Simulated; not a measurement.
Grey tin (α-Sn), treated with revPBE (plane waves, PAW).

Settings: plane-wave cutoff 520 eV, 10×10×10 k mesh, Fermi–Dirac smearing 0.01 eV, scalar-relativistic PAW data made under PBE.

Cell (relaxed at this level):

```cif
data_Sn8
_chemical_formula_sum 'Sn8'
_space_group_name_H-M_alt 'Fd-3m :1'
_space_group_IT_number 227
_space_group_name_Hall 'F 4d 2 3 -1d'
_cell_length_a 6.71044
_cell_length_b 6.71044
_cell_length_c 6.71044
_cell_angle_alpha 90.000
_cell_angle_beta 90.000
_cell_angle_gamma 90.000
loop_
_atom_site_label
_atom_site_type_symbol
_atom_site_symmetry_multiplicity
_atom_site_Wyckoff_symbol
_atom_site_fract_x
_atom_site_fract_y
_atom_site_fract_z
_atom_site_occupancy
Sn1 Sn 8 b 0.50000 0.50000 0.50000 1
```
(The calculation used a cell of 2 atoms; values per cell refer to that cell.)

**Question.** Give the computed bulk modulus B0, width of the whole s-p valence band and pressure derivative B′ of the bulk modulus.

**Answer.** 
- bulk modulus B0: 32.3 GPa
- width of the whole s-p valence band: 10.03 eV
- pressure derivative B′ of the bulk modulus: 4.8

The run finds no gap.

Measured, for comparison: bulk modulus 42.8 GPa (0 K value with the zero-point phonon effect removed; as tabulated in Mejia-Rodriguez and Trickey (2018), arXiv:1807.09216). Computed (rounded) less measured: bulk modulus -25 %.

Note: the cell's volume is over a tenth larger than the published one, mainly through the level's own overestimate.

Spin–orbit coupling is not included; it can open a gap where bands touch, and shift volumes and moduli.

The computed numbers hold no vibrational or temperature effects.

The result took around 50 core-seconds (rough).
